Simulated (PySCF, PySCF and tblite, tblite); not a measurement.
# C4H10O: conformers and averaged spectra, part 2 of 2

PySCF and tblite. Atoms count from 0. Earlier steps stand in the parts before.

## 9. Couplings, conformer 1: B3LYP/pcJ-1

What the job is given:

```
{"job": {"xc": "B3LYP", "basis": "pcJ-1", "kind": "j"}, "charge": 0, "multiplicity": 1}
C      1.950729    -0.364967     0.449570
O      0.614920    -0.433210     0.834183
C     -0.321844    -0.212073    -0.196457
C     -1.657111    -0.714397     0.314567
C     -0.381321     1.251692    -0.611808
H      2.561654    -0.679130     1.308258
H      2.171497    -1.041753    -0.401469
H      2.269616     0.655619     0.160263
H     -0.027286    -0.818314    -1.080748
H     -1.578543    -1.769752     0.611731
H     -1.966185    -0.133081     1.196874
H     -2.435613    -0.619995    -0.456385
H     -1.139961     1.402905    -1.394130
H      0.580276     1.606706    -1.011174
H     -0.645241     1.877737     0.254816
```

What it wrote:

```text
coarse grid: 11632 points
cycle   1  E = -233.5372334966  dE =  2.839e-01  |g| = 6.652e-01  |ddm| = 2.741e+00
cycle   2  E = -233.4288463289  dE =  1.084e-01  |g| = 1.013e+00  |ddm| = 1.532e+00
cycle   3  E = -233.6235671954  dE = -1.947e-01  |g| = 1.157e-01  |ddm| = 1.074e+00
cycle   4  E = -233.6256908622  dE = -2.124e-03  |g| = 4.669e-02  |ddm| = 9.747e-02
cycle   5  E = -233.6261592556  dE = -4.684e-04  |g| = 5.566e-03  |ddm| = 3.350e-02
cycle   6  E = -233.6261646276  dE = -5.372e-06  |g| = 2.027e-03  |ddm| = 5.513e-03
final grid: 109760 points
cycle   7  E = -233.6780207474  dE = -1.192e-04  |g| = 8.052e-03  |ddm| = 2.115e-02
cycle   8  E = -233.6780103852  dE =  1.036e-05  |g| = 1.051e-02  |ddm| = 1.290e-02
cycle   9  E = -233.6780350715  dE = -2.469e-05  |g| = 9.633e-04  |ddm| = 7.302e-03
cycle  10  E = -233.6780351495  dE = -7.800e-08  |g| = 7.101e-04  |ddm| = 1.376e-03
cycle  11  E = -233.6780352424  dE = -9.290e-08  |g| = 6.324e-05  |ddm| = 5.876e-04
cycle  12  E = -233.6780352432  dE = -7.952e-10  |g| = 1.882e-05  |ddm| = 5.227e-05
converged SCF energy = -233.6780352432

Indirect spin-spin couplings (Hz)
  i      j    bonds     total        FC       PSO       DSO        SD
  0 C    1 O    1     24.304    24.249     0.165    -0.110         -
  0 C    2 C    2     -2.139    -1.793    -0.313    -0.033         -
  0 C    3 C    3      4.934     4.948     0.087    -0.101         -
  0 C    4 C    3      0.642     0.651     0.004    -0.013         -
  0 C    5 H    1    149.664   148.639     0.298     0.727         -
  0 C    6 H    1    140.443   139.329     0.330     0.783         -
  0 C    7 H    1    142.958   141.847     0.325     0.786         -
  0 C    8 H    3      4.532     4.513    -0.036     0.055         -
  0 C   10 H    4     -0.330    -0.319     0.359    -0.370         -
  0 C   11 H    4      1.663     1.683     0.376    -0.395         -
  0 C   12 H    4      0.292     0.321     0.315    -0.344         -
  0 C   13 H    4      0.341     0.338    -0.197     0.200         -
  1 O    2 C    1     22.661    22.656     0.152    -0.146         -
  1 O    3 C    2    -11.908   -12.087     0.194    -0.015         -
  1 O    4 C    2     -1.608    -1.891     0.282     0.001         -
  1 O    5 H    2    -14.954   -14.297    -0.743     0.086         -
  1 O    6 H    2     -2.824    -2.168    -0.810     0.154         -
  1 O    7 H    2     -3.340    -2.733    -0.761     0.154         -
  1 O    8 H    2     -2.416    -1.947    -0.553     0.084         -
  1 O    9 H    3     -2.151    -2.123     0.037    -0.065         -
  1 O   10 H    3     -2.132    -2.022    -0.054    -0.057         -
  1 O   11 H    3    -14.362   -14.442    -0.167     0.248         -
  1 O   12 H    3     -5.075    -5.255    -0.078     0.259         -
  1 O   13 H    3     -0.748    -0.689    -0.096     0.037         -
  1 O   14 H    3     -1.009    -0.965    -0.026    -0.019         -
  2 C    3 C    1     42.909    43.476    -0.800     0.232         -
  2 C    4 C    1     39.827    40.414    -0.822     0.236         -
  2 C    5 H    3     12.478    12.547     0.504    -0.573         -
  2 C    6 H    3      4.137     4.145    -0.057     0.048         -
  2 C    7 H    3      0.752     0.843    -0.023    -0.069         -
  2 C    8 H    1    139.514   138.404    -0.112     1.222         -
  2 C    9 H    2     -5.240    -5.166    -0.018    -0.056         -
  2 C   10 H    2     -6.205    -6.186     0.021    -0.041         -
  2 C   11 H    2      0.751     0.743     0.055    -0.047         -
  2 C   12 H    2      0.261     0.233     0.059    -0.031         -
  2 C   13 H    2     -4.374    -4.292    -0.028    -0.054         -
  2 C   14 H    2     -5.761    -5.741     0.004    -0.024         -
  3 C    4 C    2      1.662     1.886    -0.221    -0.003         -
  3 C    5 H    4     -0.183    -0.167     0.321    -0.337         -
  3 C    6 H    4     -0.269    -0.249     0.231    -0.251         -
  3 C    7 H    4     -0.154    -0.121     0.320    -0.353         -
  3 C    8 H    2     -1.777    -1.667     0.006    -0.116         -
  3 C    9 H    1    135.786   134.063     1.054     0.670         -
  3 C   10 H    1    133.336   131.576     1.069     0.691         -
  3 C   11 H    1    130.126   128.250     1.223     0.654         -
  3 C   12 H    3      1.386     1.397    -0.008    -0.003         -
  3 C   13 H    3     10.907    10.956     0.411    -0.460         -
  3 C   14 H    3      3.649     3.676    -0.018    -0.009         -
  4 C    5 H    4     -0.349    -0.320     0.327    -0.356         -
  4 C    6 H    4      0.534     0.535     0.147    -0.148         -
  4 C    8 H    2      1.347     1.441     0.009    -0.102         -
  4 C    9 H    3     10.742    10.801     0.407    -0.466         -
  4 C   10 H    3      4.033     4.070    -0.037    -0.001         -
  4 C   11 H    3      1.072     1.096    -0.014    -0.010         -
  4 C   12 H    1    130.428   128.540     1.226     0.661         -
  4 C   13 H    1    132.076   130.189     1.197     0.690         -
  4 C   14 H    1    133.469   131.682     1.088     0.699         -
  5 H    6 H    2    -12.897   -12.862     2.374    -2.409         -
  5 H    7 H    2    -12.336   -12.317     2.349    -2.367         -
  5 H    8 H    4     -0.513    -0.369     1.597    -1.741         -
  5 H   12 H    5     -0.194    -0.090     1.525    -1.628         -
  5 H   13 H    5     -0.211    -0.126     0.987    -1.073         -
  6 H    7 H    2     -8.802    -8.817     2.209    -2.193         -
  6 H   11 H    5     -0.286    -0.204     0.915    -0.996         -
  6 H   12 H    5     -0.159    -0.077     0.907    -0.989         -
  7 H    8 H    4      0.351     0.473     0.438    -0.560         -
  7 H   11 H    5     -0.227    -0.136     1.186    -1.277         -
  7 H   12 H    5     -0.283    -0.236     0.922    -0.969         -
  7 H   13 H    5     -0.294    -0.477    -2.407     2.590         -
  8 H    9 H    3      4.390     4.470     0.163    -0.243         -
  8 H   10 H    3     13.887    14.011     2.644    -2.768         -
  8 H   11 H    3      2.547     2.624     0.189    -0.266         -
  8 H   12 H    3      1.751     1.811     0.216    -0.276         -
  8 H   13 H    3      4.441     4.519     0.116    -0.195         -
  8 H   14 H    3     13.348    13.461     2.621    -2.734         -
  9 H   10 H    2    -13.536   -13.649     2.476    -2.362         -
  9 H   11 H    2    -13.537   -13.645     2.644    -2.536         -
  9 H   12 H    4      0.468     0.556     1.479    -1.567         -
  9 H   13 H    4      3.711     3.794     1.764    -1.847         -
  9 H   14 H    4     -0.386    -0.299     1.514    -1.601         -
 10 H   11 H    2    -13.761   -13.877     2.564    -2.448         -
 10 H   12 H    4     -0.347    -0.241     0.463    -0.570         -
 10 H   13 H    4     -0.381    -0.291     1.498    -1.589         -
 10 H   14 H    4     -0.279    -0.320    -1.222     1.264         -
 11 H   12 H    4      0.559     0.543    -1.155     1.171         -
 11 H   13 H    4      0.222     0.310     1.425    -1.514         -
 11 H   14 H    4     -0.307    -0.204     0.524    -0.628         -
 12 H   13 H    2    -14.713   -14.853     2.492    -2.351         -
 12 H   14 H    2    -14.114   -14.232     2.528    -2.410         -
 13 H   14 H    2    -12.930   -13.065     2.431    -2.296         -
```

It took 29 s on 1 thread of Arm Neoverse V2, shared host; peak memory 1 GiB.

This run: HOMO -7.03 eV, LUMO 1.19 eV; dipole 1.21 D.

## 10. Couplings, conformer 2: B3LYP/pcJ-1

What the job is given:

```
{"job": {"xc": "B3LYP", "basis": "pcJ-1", "kind": "j"}, "charge": 0, "multiplicity": 1}
C      1.777272    -0.222570     0.491047
O      1.056940    -0.156236    -0.701014
C     -0.340704     0.028598    -0.600296
C     -1.038175    -1.141250     0.081886
C     -0.708799     1.368917     0.022811
H      1.471915    -1.068623     1.136082
H      2.832983    -0.370054     0.222424
H      1.708128     0.704571     1.091618
H     -0.665418     0.046101    -1.654128
H     -2.127527    -1.067033    -0.050785
H     -0.702014    -2.093436    -0.353523
H     -0.841657    -1.166082     1.164860
H     -1.782078     1.570752    -0.109393
H     -0.143350     2.181261    -0.456787
H     -0.501930     1.393074     1.104028
```

What it wrote:

```text
coarse grid: 11632 points
cycle   1  E = -233.5354714612  dE =  2.754e-01  |g| = 6.607e-01  |ddm| = 2.738e+00
cycle   2  E = -233.4424316862  dE =  9.304e-02  |g| = 9.744e-01  |ddm| = 1.480e+00
cycle   3  E = -233.6203574990  dE = -1.779e-01  |g| = 1.147e-01  |ddm| = 1.022e+00
cycle   4  E = -233.6224170918  dE = -2.060e-03  |g| = 4.625e-02  |ddm| = 9.517e-02
cycle   5  E = -233.6228741747  dE = -4.571e-04  |g| = 6.546e-03  |ddm| = 3.436e-02
cycle   6  E = -233.6228819163  dE = -7.742e-06  |g| = 1.675e-03  |ddm| = 6.185e-03
final grid: 109760 points
cycle   7  E = -233.6747553033  dE = -1.190e-04  |g| = 8.465e-03  |ddm| = 1.956e-02
cycle   8  E = -233.6747420639  dE =  1.324e-05  |g| = 1.164e-02  |ddm| = 1.296e-02
cycle   9  E = -233.6747703076  dE = -2.824e-05  |g| = 1.168e-03  |ddm| = 7.665e-03
cycle  10  E = -233.6747704767  dE = -1.690e-07  |g| = 6.617e-04  |ddm| = 1.516e-03
cycle  11  E = -233.6747705602  dE = -8.355e-08  |g| = 4.686e-05  |ddm| = 5.535e-04
cycle  12  E = -233.6747705606  dE = -3.899e-10  |g| = 1.955e-05  |ddm| = 4.428e-05
converged SCF energy = -233.6747705606

Indirect spin-spin couplings (Hz)
  i      j    bonds     total        FC       PSO       DSO        SD
  0 C    1 O    1     25.160    25.276    -0.005    -0.112         -
  0 C    2 C    2     -2.520    -2.385    -0.097    -0.037         -
  0 C    3 C    3      2.274     2.288    -0.010    -0.004         -
  0 C    4 C    3      2.275     2.289    -0.009    -0.004         -
  0 C    5 H    1    141.467   140.318     0.337     0.812         -
  0 C    6 H    1    150.011   148.962     0.306     0.743         -
  0 C    7 H    1    141.522   140.374     0.336     0.812         -
  0 C    8 H    3      9.450     9.499     0.590    -0.638         -
  0 C    9 H    4      0.394     0.411     0.356    -0.373         -
  0 C   11 H    4      0.288     0.253    -0.149     0.184         -
  0 C   12 H    4      0.396     0.413     0.356    -0.372         -
  0 C   14 H    4      0.291     0.256    -0.151     0.186         -
  1 O    2 C    1     23.785    24.213    -0.283    -0.145         -
  1 O    3 C    2     -0.338    -0.674     0.333     0.003         -
  1 O    4 C    2     -0.348    -0.684     0.334     0.003         -
  1 O    5 H    2     -3.093    -2.462    -0.781     0.150         -
  1 O    6 H    2    -16.176   -15.456    -0.800     0.079         -
  1 O    7 H    2     -3.110    -2.481    -0.779     0.150         -
  1 O    8 H    2    -15.682   -15.148    -0.518    -0.016         -
  1 O    9 H    3     -5.414    -5.574    -0.093     0.253         -
  1 O   10 H    3     -1.022    -0.982    -0.006    -0.033         -
  1 O   11 H    3     -1.250    -1.156    -0.167     0.073         -
  1 O   12 H    3     -5.415    -5.575    -0.093     0.253         -
  1 O   13 H    3     -1.013    -0.974    -0.006    -0.034         -
  1 O   14 H    3     -1.260    -1.166    -0.167     0.072         -
  2 C    3 C    1     38.532    39.114    -0.817     0.234         -
  2 C    4 C    1     38.523    39.106    -0.817     0.234         -
  2 C    5 H    3      1.869     1.874     0.037    -0.042         -
  2 C    6 H    3     11.934    11.981     0.530    -0.576         -
  2 C    7 H    3      1.810     1.816     0.039    -0.045         -
  2 C    8 H    1    148.762   147.734    -0.149     1.177         -
  2 C    9 H    2      0.372     0.354     0.050    -0.031         -
  2 C   10 H    2     -4.960    -4.908    -0.009    -0.044         -
  2 C   11 H    2     -5.113    -5.082     0.015    -0.046         -
  2 C   12 H    2      0.371     0.353     0.050    -0.032         -
  2 C   13 H    2     -4.961    -4.907    -0.010    -0.043         -
  2 C   14 H    2     -5.126    -5.096     0.015    -0.045         -
  3 C    4 C    2      2.731     2.951    -0.219    -0.001         -
  3 C    6 H    4     -0.152    -0.118     0.309    -0.343         -
  3 C    7 H    4      0.408     0.425     0.141    -0.159         -
  3 C    8 H    2     -1.955    -1.831    -0.012    -0.112         -
  3 C    9 H    1    130.534   128.638     1.237     0.659         -
  3 C   10 H    1    134.643   132.865     1.097     0.681         -
  3 C   11 H    1    130.437   128.537     1.189     0.710         -
  3 C   12 H    3      0.491     0.504     0.011    -0.024         -
  3 C   13 H    3      9.965    10.005     0.418    -0.458         -
  3 C   14 H    3      4.209     4.218    -0.025     0.016         -
  4 C    5 H    4      0.414     0.432     0.140    -0.157         -
  4 C    6 H    4     -0.157    -0.123     0.310    -0.344         -
  4 C    8 H    2     -1.954    -1.830    -0.011    -0.112         -
  4 C    9 H    3      0.481     0.494     0.012    -0.025         -
  4 C   10 H    3      9.952     9.992     0.418    -0.458         -
  4 C   11 H    3      4.230     4.239    -0.026     0.017         -
  4 C   12 H    1    130.552   128.656     1.236     0.659         -
  4 C   13 H    1    134.670   132.893     1.096     0.681         -
  4 C   14 H    1    130.479   128.580     1.188     0.711         -
  5 H    6 H    2    -13.135   -13.121     2.292    -2.306         -
  5 H    7 H    2     -8.344    -8.367     2.141    -2.117         -
  5 H    8 H    4     -0.751    -0.593     1.812    -1.970         -
  5 H    9 H    5     -0.325    -0.289     1.049    -1.085         -
  5 H   12 H    5     -0.216    -0.116     1.151    -1.250         -
  6 H    7 H    2    -13.110   -13.096     2.294    -2.308         -
  6 H    8 H    4     -0.729    -0.626     1.874    -1.977         -
  6 H    9 H    5     -0.276    -0.172     1.545    -1.648         -
  6 H   12 H    5     -0.277    -0.173     1.546    -1.649         -
  7 H    8 H    4     -0.749    -0.592     1.812    -1.970         -
  7 H    9 H    5     -0.218    -0.118     1.155    -1.255         -
  7 H   12 H    5     -0.324    -0.288     1.048    -1.085         -
  8 H    9 H    3      3.973     4.041     0.032    -0.100         -
  8 H   10 H    3      3.374     3.462     0.290    -0.377         -
  8 H   11 H    3     14.734    14.864     2.617    -2.747         -
  8 H   12 H    3      3.931     4.000     0.039    -0.107         -
  8 H   13 H    3      3.410     3.497     0.285    -0.372         -
  8 H   14 H    3     14.737    14.867     2.618    -2.747         -
  9 H   10 H    2    -14.605   -14.717     2.571    -2.458         -
  9 H   11 H    2    -14.803   -14.943     2.427    -2.288         -
  9 H   12 H    4      0.575     0.573    -0.997     0.999         -
  9 H   13 H    4      0.282     0.367     1.486    -1.571         -
  9 H   14 H    4     -0.322    -0.225     0.474    -0.571         -
 10 H   11 H    2    -12.552   -12.682     2.445    -2.314         -
 10 H   12 H    4      0.293     0.378     1.488    -1.573         -
 10 H   13 H    4      3.828     3.913     1.762    -1.846         -
 10 H   14 H    4     -0.323    -0.233     1.458    -1.549         -
 11 H   12 H    4     -0.321    -0.225     0.464    -0.560         -
 11 H   13 H    4     -0.318    -0.228     1.461    -1.551         -
 11 H   14 H    4     -0.313    -0.349    -1.315     1.351         -
 12 H   13 H    2    -14.584   -14.697     2.570    -2.457         -
 12 H   14 H    2    -14.787   -14.927     2.427    -2.287         -
 13 H   14 H    2    -12.554   -12.685     2.442    -2.312         -
```

Wall time 29 s (1 thread of Arm Neoverse V2, shared host); peak memory 1 GiB.

Key values: HOMO -6.97 eV, LUMO 1.14 eV; dipole 1.28 D.

## 11. Boltzmann average: properties at wB97X-D/pcSseg-1 in chloroform

What the job is given:

```
{"job": {"study": "conf", "smiles": "COC(C)C", "search": {"seed": 5975, "n_embed": 90, "ff_keep": 14, "window": 3.0, "nmax": 8, "temps": [200, 250, 298.15, 350, 400], "t_ref": 298.15, "order": 0.001, "geom": true}, "level": {"nmr": {"xc": "wB97X-D", "basis": "pcSseg-1", "solvent": "chloroform"}, "sp": {"xc": "PBE0", "basis": "def2-TZVP", "solvent": "chloroform"}, "j": {"xc": "B3LYP", "basis": "pcJ-1", "top": 4}}, "kind": "conf"}, "charge": 0, "multiplicity": 1}
C      1.950729    -0.364967     0.449570
O      0.614920    -0.433210     0.834183
C     -0.321844    -0.212073    -0.196457
C     -1.657111    -0.714397     0.314567
C     -0.381321     1.251692    -0.611808
H      2.561654    -0.679130     1.308258
H      2.171497    -1.041753    -0.401469
H      2.269616     0.655619     0.160263
H     -0.027286    -0.818314    -1.080748
H     -1.578543    -1.769752     0.611731
H     -1.966185    -0.133081     1.196874
H     -2.435613    -0.619995    -0.456385
H     -1.139961     1.402905    -1.394130
H      0.580276     1.606706    -1.011174
H     -0.645241     1.877737     0.254816
```

What it wrote:

```text
conformer  sym    E(xTB)   E(DFT)   G(298.15 K)  weight  dipole/D
    1     C1      0.000    0.000    0.000   0.9850    1.453
    2     Cs      0.362    1.724    2.478   0.0150    1.524

mean shielding (ppm) by class
class atoms           200 K      250 K   298.15 K      350 K      400 K
  0 C  0            128.016    128.063    128.127     128.21    128.297
  1 O  1            297.306    297.353    297.416    297.498    297.584
  2 C  2            111.494    111.517    111.549     111.59    111.632
  3 C  3,4          162.306    162.318    162.334    162.355    162.377
  4 H  5,6,7          28.02     28.021     28.022     28.024     28.026
  5 H  8             28.297     28.294     28.289     28.283     28.277
  6 H  9,10,11       30.281     30.281     30.281      30.28     30.279
```

The search (ETKDG and KDG, MMFF94s, GFN2-xTB) embedded 90 structures, kept 2 distinct ones after the force field and 2 after xTB; 2 were carried on (window 3.0 kcal/mol at the search's own energies). Energies: PBE0/def2-TZVP in chloroform with D3(BJ).

The conformers at 298 K:

```csv
no.,group,mirror pair,ΔE xTB,ΔE DFT,ΔG,weight (%),μ (D),C0–O1–C2–C3 (°),"A, B, C (GHz)"
1,C1,yes,0.00,0.00,0.00,98.5,1.45,164,"7.64, 3.83, 2.84"
2,Cs,no,0.36,1.72,2.48,1.5,1.52,-64,"6.46, 4.22, 3.27"
```

Energies in kcal/mol. ΔG holds xTB vibrations and rotation, symmetry numbers and mirror pairs.

Weights (%) by temperature:

```csv
no.,200 K,250 K,298 K,350 K,400 K
1,99.7,99.2,98.5,97.6,96.7
2,0.3,0.8,1.5,2.4,3.3
```

Other ways of weighting, at the same temperature:

```csv
scheme,1,2,mean μ (D)
DFT free energy,98,2,1.45
"DFT energy, symmetry counted",97,3,1.46
DFT energy alone,95,5,1.46
"xTB energy, symmetry counted",79,21,1.47
xTB free energy,87,13,1.46
lowest conformer only,100,0,1.45
equal weights,50,50,1.49
conformers found from three starts alone,100,0,1.45
```

Shifts against references run at the same level (13C TMS 185.3, 17O H2O 339.6, 1H TMS 31.36 ppm of shielding), by class of atoms, at 298 K:

```csv
atoms,environment,no. 1,no. 2,average,measured
C2,sp3 CH bonded to O,73.8,69.2,73.7,72.6
C0,methyl carbon bonded to O,57.3,47.9,57.1,54.9
"C3, C4",methyl carbon,23.0,20.6,22.9,21.4
"H5, H6, H7",hydrogen on a methyl carbon bonded to O,3.34,3.16,3.34,–
H8,hydrogen on an sp3 CH bonded to O,3.06,3.75,3.07,–
"H9, H10, H11 and 3 more",hydrogen on a methyl carbon,1.08,1.16,1.08,–
O1,ether oxygen,42.3,33.0,42.2,–
```

Measured: solution, not stated per compound (mostly CDCl3 or CCl4); Pretsch, Buehlmann, Badertscher, Structure Determination of Organic Compounds, 4th ed. (2009).

Couplings (Hz, B3LYP/pcJ-1; one pair named for each class, the eight largest averages at most for each number of bonds), from conformers that hold 100 % of the weight:

```csv
pair,bonds,no. 1,no. 2,average
C0–H5,1,144.3,144.3,144.3
C2–H8,1,139.5,148.8,139.7
C3–H9,1,132.5,131.9,132.5
C2–C3,1,41.4,38.5,41.3
C0–O1,1,24.3,25.2,24.3
O1–C2,1,22.7,23.8,22.7
H9–H10,2,-13.8,-14.0,-13.8
H5–H6,2,-11.3,-11.5,-11.3
O1–H5,2,-7.0,-7.5,-7.0
O1–C3,2,-6.8,-0.3,-6.7
C2–H9,2,-3.4,-3.2,-3.4
O1–H8,2,-2.4,-15.7,-2.6
H8–H9,3,6.7,7.4,6.7
C2–H5,3,5.8,5.2,5.8
C3–H12,3,5.3,4.9,5.3
C0–H8,3,4.5,9.4,4.6
O1–H9,3,-4.2,-2.6,-4.2
```

Effective distances for nuclear Overhauser effects, ⟨r⁻⁶⟩^(−1/6) as a mean over all pairs of two classes, so longer than the nearest pair where a class holds remote atoms (Å): H8···H9 2.61; H5···H8 2.67; H5···H9 3.39.

## 12. Results

This closing draws on all 2 parts.

| quantity | value |
| --- | --- |
| conformers | 2; the first in weight is no. 1 (C1), 98 % at 298 K |
| root-mean-square dipole | 1.45 D |
| averaged 13C shifts (wB97X-D/pcSseg-1 in chloroform) | 73.7, 57.1, 22.9 ppm |
| averaged 1H shifts (wB97X-D/pcSseg-1 in chloroform) | 3.34, 3.07, 1.08 ppm |

At 298 K conformer 1 holds 98 % of the ensemble (100 % at 200 K, 97 % at 400 K). Against 3 measured 13C shifts the average misses by 1.6 ppm, the leading conformer alone by 1.7 ppm. Vibration is missing from the shifts, so part of that gap is not the functional's. Among vicinal couplings, C0–H8 differs most between the conformers listed (4.5 for no. 1, 9.4 for no. 2; average 4.6 Hz).
